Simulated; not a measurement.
# AlP (triplet): correlated methods under varied settings at distance Al1–P2 = 7.623 Å, part 2 of 2

Gaussian basis; the settings change from run to run. Earlier steps stand in the parts before.

### 7 BCCD(T) on UHF/def2-SVP

Input file in.yaml:

```yaml
crystal:
  periodic: [false, false, false]
  atoms:
    - {symbol: Al, position_ang: [0.000000, 0.000000, 0.000000]}
    - {symbol: P, position_ang: [0.000000, 0.000000, 7.623000]}
basis:
  gaussian: {orbitals: def2-SVP}
magnetization: {spin_polarized: true, initial_magnetization: 2}
hamiltonian: {pseudopotentials: {relativity: none}}
correlation: {method: bccd_t, electrons: valence}
accuracy: high
scf: {lower_state_search: light}
output: {forces: true}
```

Run with:

```bash
$ dft run in.yaml --threads 1 --pin off --events-out ev --progress --plain --max-ram 2393MiB
```

Log, shortened:

```text
Functional definition: HF
  name "HF"
  cite "Fock, Z. Phys. 61, 126 (1930) doi:10.1007/BF01340294"
  parent pbe
[...]
471 factors; integrals over basis functions are off by at most 4.0e-9 eV
[...]
mean field -15847.55170766 eV, -582.3867834003 hartree, gradient 2.6e-8 eV, S^2 3.008258; 29 other end points of the search recorded, 0 dependent functions left out
determinant -15847.55170766 eV, -582.3867834003 hartree, with singles and doubles -15850.87181817 eV, -582.5087952108 hartree
determinant -15847.55166862 eV, -582.3867819654 hartree, with singles and doubles -15850.87173508 eV, -582.5087921576 hartree
determinant -15846.63296135 eV, -582.3530200961 hartree, with singles and doubles -15850.05779251 eV, -582.4788803197 hartree
determinant -15846.63294653 eV, -582.3530195515 hartree, with singles and doubles -15850.05774334 eV, -582.4788785128 hartree
[...]
determinant -15847.55166862 eV, -582.3867819654 hartree, with singles and doubles -15850.87198263 eV, -582.5088012548 hartree
10 core orbitals not correlated: weight in the atoms' cores, before any rotation towards them, 1.000 or more for the frozen orbitals, at most 0.000 for the correlated occupied ones
reference -15847.55170766 eV, -582.3867834003 hartree; 5, 3 occupied and 21, 23 virtual orbitals, 471 factors
second order -2.46120858 eV of doubles, -0.00000000 eV of singles
cycle   1  -3.31940699 eV  change    9.4e-4 eV  update   2.0e-3
[...]
cycle  21  -3.31786062 eV  change   2.3e-10 eV  update  6.2e-10
perturbative correction -0.04534339 eV, -0.0016663390 hartree
[...]
Total energy: -15850.91491168 eV, -582.5103788682 hartree
Atom 0 at     0.000000     0.000000     0.000000 Å, force    -0.000000    -0.000000     0.000438 eV/Å
Atom 1 at     0.000000     0.000000     7.623000 Å, force     0.000000     0.000000    -0.000438 eV/Å
Dipole moment:     0.000000     0.000000    -0.002246 e Å
```

It took 10 s on 1 thread of Arm Neoverse V1, shared host.

From the report: ⟨S²⟩ of the determinant 3.008 (pure triplet: 2.00); correlation -3.3632 eV; largest double amplitude 0.12. The determinant is far from a pure spin state, so its energy mixes those of several spin states (harmless only where they are near-degenerate, as at dissociation).

### 8 CCSD(T) on UHF/6-31++G**

Input file in.yaml:

```yaml
crystal:
  periodic: [false, false, false]
  atoms:
    - {symbol: Al, position_ang: [0.000000, 0.000000, 0.000000]}
    - {symbol: P, position_ang: [0.000000, 0.000000, 7.623000]}
basis:
  gaussian: {orbitals: "6-31++G**", fitting: {mean_field: def2-universal-jkfit}}
magnetization: {spin_polarized: true, initial_magnetization: 2}
correlation: {method: ccsd_t, electrons: valence}
scf: {lower_state_search: light}
output: {forces: true}
```

The command is unchanged.

Log, shortened:

```text
Functional definition: HF
  name "HF"
  cite "Fock, Z. Phys. 61, 126 (1930) doi:10.1007/BF01340294"
  parent pbe
[...]
256 factors; integrals over basis functions are off by at most 3.6e-1 eV
[...]
mean field -15851.93653301 eV, -582.5479227597 hartree, gradient 2.7e-10 eV, S^2 3.007274; 36 other end points of the search recorded, 0 dependent functions left out
determinant -15851.93653301 eV, -582.5479227597 hartree, with singles and doubles -15855.12782756 eV, -582.6652006713 hartree
determinant -15851.93593013 eV, -582.5479006042 hartree, with singles and doubles -15855.12681610 eV, -582.6651635006 hartree
determinant -15850.97874018 eV, -582.5127245223 hartree, with singles and doubles -15854.35900384 eV, -582.6369469206 hartree
determinant -15850.97864422 eV, -582.5127209960 hartree, with singles and doubles -15854.35652371 eV, -582.6368557774 hartree
[...]
determinant -15851.93593013 eV, -582.5479006042 hartree, with singles and doubles -15855.12704895 eV, -582.6651720579 hartree
10 core orbitals not correlated: weight in the atoms' cores, before any rotation towards them, 1.000 or more for the frozen orbitals, at most 0.000 for the correlated occupied ones
reference -15851.93653301 eV, -582.5479227597 hartree; 5, 3 occupied and 31, 33 virtual orbitals, 256 factors
second order -2.36209522 eV of doubles, -0.00000000 eV of singles
cycle   1  -3.19143666 eV  change   -8.6e-7 eV  update   1.7e-6
[...]
cycle   4  -3.19143689 eV  change  -2.6e-10 eV  update  6.5e-10
perturbative correction -0.04210158 eV, -0.0015472045 hartree
[...]
Total energy: -15855.17007149 eV, -582.6667531068 hartree
Atom 0 at     0.000000     0.000000     0.000000 Å, force    -0.000000    -0.000000     0.001932 eV/Å
Atom 1 at     0.000000     0.000000     7.623000 Å, force     0.000000     0.000000    -0.001932 eV/Å
Dipole moment:    -0.000000    -0.000000    -0.006206 e Å
```

Run time: 14 s. Hardware: 1 thread of Arm Neoverse V1, shared host.

From the report: ⟨S²⟩ of the determinant 3.007 (pure triplet: 2.00); correlation -3.2335 eV; T1 0.010; largest double amplitude 0.08. The determinant is far from a pure spin state, so its energy mixes those of several spin states (harmless only where they are near-degenerate, as at dissociation).

### 9 BCCD on ROHF/6-31G

Input file in.yaml:

```yaml
crystal:
  periodic: [false, false, false]
  atoms:
    - {symbol: Al, position_ang: [0.000000, 0.000000, 0.000000]}
    - {symbol: P, position_ang: [0.000000, 0.000000, 7.623000]}
basis:
  gaussian: {orbitals: 6-31G}
magnetization: {spin_polarized: false, initial_magnetization: 2}
correlation: {method: bccd, electrons: outside_noble_gas}
```

Launched as before.

Log, shortened:

```text
Functional definition: HF
  name "HF"
  cite "Fock, Z. Phys. 61, 126 (1930) doi:10.1007/BF01340294"
  parent pbe
[...]
278 factors; integrals over basis functions are off by at most 1.8e-4 eV
[...]
mean field -15849.26955740 eV, -582.4499132138 hartree, gradient 4.5e-10 eV, S^2 2.000000; 39 other end points of the search recorded, 0 dependent functions left out
[...]
determinant -15849.26955740 eV, -582.4499132138 hartree, with singles and doubles -15851.05563626 eV, -582.5155504011 hartree
determinant -15849.26726636 eV, -582.4498290195 hartree, with singles and doubles -15851.05542973 eV, -582.5155428113 hartree
determinant -15849.26636375 eV, -582.4497958491 hartree, with singles and doubles -15851.05513186 eV, -582.5155318648 hartree
determinant -15849.26463534 eV, -582.4497323313 hartree, with singles and doubles -15851.05475075 eV, -582.5155178594 hartree
[...]
determinant -15848.04529533 eV, -582.4049224125 hartree, with singles and doubles -15853.02874754 eV, -582.5880609032 hartree
determinant -15847.35300398 eV, -582.3794811746 hartree, with singles and doubles -15851.85648362 eV, -582.5449809989 hartree
determinant -15847.35300398 eV, -582.3794811746 hartree, with singles and doubles -15853.03277966 eV, -582.5882090810 hartree
unrestricted determinant -15851.80802948 eV, -582.5432003422 hartree, S^2 3.0003
10 core orbitals not correlated: weight in the atoms' cores, before any rotation towards them, 1.000 or more for the frozen orbitals, at most 0.000 for the correlated occupied ones
reference -15848.12901399 eV, -582.4079990164 hartree; 5, 3 occupied and 11, 13 virtual orbitals, 278 factors
second order -3.22669883 eV of doubles, -0.07364183 eV of singles
cycle   1  -5.04845545 eV  change   -1.5e-1 eV  update   5.2e-2
[...]
cycle  27  -4.90353156 eV  change    2.0e-7 eV  update   2.2e-6
WARN: these amplitudes may be one of several solutions (largest doubles amplitude 0.11, level shift 6.51 eV)
Total energy: -15853.03254555 eV, -582.5882004776 hartree
```

It took 7.5 s on 1 thread of Arm Neoverse V1, shared host.

From the report: correlation -4.9035 eV; largest double amplitude 0.11. The report flags that the cluster equations may have other roots.

### 10 CISDT/6-31G

Changes to in.yaml since step 9:

```diff
@@ -8,2 +8,3 @@
 magnetization: {spin_polarized: false, initial_magnetization: 2}
-correlation: {method: bccd, electrons: outside_noble_gas}
+correlation: {active_space: {ras: {orbitals: [3, 2, 11], electrons: 8, max_holes: 3, max_particles: 3}, fixed_orbitals: true}}
+output: {forces: true}
```

Same command.

Log, shortened:

```text
Functional definition: HF
  name "HF"
  cite "Fock, Z. Phys. 61, 126 (1930) doi:10.1007/BF01340294"
  parent pbe
[...]
278 factors; integrals over basis functions are off by at most 1.8e-4 eV
[...]
mean field -15849.26955740 eV, -582.4499132138 hartree, gradient 7.3e-10 eV, S^2 2.000000; 36 other end points of the search recorded, 0 dependent functions left out
reference -15849.26955740 eV, -582.4499132138 hartree; 15, 13 occupied and 11, 13 virtual orbitals, 278 factors
state -15853.00076263 eV, -582.5870324767 hartree
[...]
Total energy: -15853.00076263 eV, -582.5870324767 hartree
Atom 0 at     0.000000     0.000000     0.000000 Å, force    -0.000000    -0.000000     0.000827 eV/Å
Atom 1 at     0.000000     0.000000     7.623000 Å, force    -0.000000    -0.000000    -0.000827 eV/Å
Dipole moment:     0.000000    -0.000000    -0.003244 e Å
```

Wall time 4.6 s (1 thread of Arm Neoverse V1, shared host).

From the report: 28,188 determinants.

### 11 The runs in one table

Where basis and cores are those of an earlier FCI/6-31G run (-15853.0408 eV), and the state is the same kind, the miss against it is given. † marks a result that the program doubts.

```csv
level,correlated,functions,energy (eV),from FCI (meV),time
BCCD on UHF/def2-SVPD,valence,48,-15851.2092,,27 s
"NEVPT2(4,3)/cc-pVDZ (beside a point charge) †",outside noble gas,36,-15853.1718,,8.5 s
CCSD on UHF/cc-pVTZ-DK,outside noble gas,68,-15891.3956,,29 s
CCSDT on ROHF/6-31G* †,outside noble gas,38,-15855.1388,,25 s
BCCD(T) on UHF/def2-SVP (beside a point charge),valence,36,-15851.0851,,7 s
BCCD(T) on UHF/def2-SVP,valence,36,-15850.9149,,10 s
CCSD(T) on UHF/6-31++G**,valence,46,-15855.1701,,14 s
BCCD on ROHF/6-31G †,outside noble gas,26,-15853.0325,8.2,7.5 s
CISDT/6-31G,valence,26,-15853.0008,,4.6 s
```

### 12 Summary of results

What follows sums up all 2 parts.

```
quantity                         value
    runs                             9
quickest            CISDT/6-31G, 4.6 s
 slowest  CCSD on UHF/cc-pVTZ-DK, 29 s
```

What this shows: Total energies in different bases, with other cores or another treatment of relativity can't be set against each other. CCSD on UHF/cc-pVTZ-DK took 6 times as long as CISDT/6-31G; the jobs differ in more than the method.
